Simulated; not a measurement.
System: rock-salt RbI. Method: LDA (plane waves, PAW).

Settings: plane-wave cutoff 520 eV, 8×8×8 k mesh, Fermi–Dirac smearing 0.01 eV, scalar-relativistic PAW data made under PBE.

Equation-of-state points:

```
V (Å³/atom)  E − E_lowest (meV/atom)
-----------  -----------------------
42.027                          9.13
42.922                          4.04
43.816                          1.08
44.710                          0.00
45.604                          0.58
46.499                          2.63
47.393                          5.98
```

What bulk modulus B0 and pressure derivative B′ does a third-order Birch–Murnaghan fit give?

V0 = 44.829 Å³/atom, B0 = 14.7 GPa, B′ = 5.1 (fit to the energies at full precision).

Measured, for comparison: bulk modulus 13.1 GPa (4 K, zero-point motion not removed; as tabulated in Doll and Stoll (1998), arXiv:cond-mat/9801031); equilibrium volume per atom 47.89 Å³/atom (low temperature, zero-point motion not removed; as tabulated in Doll and Stoll (1998), arXiv:cond-mat/9801031). Computed (rounded) less measured: bulk modulus +12 %, equilibrium volume per atom -6.4 %.

Spin–orbit coupling is not included.

Computed values are for the static lattice.

It cost roughly 40 core-seconds of CPU time.
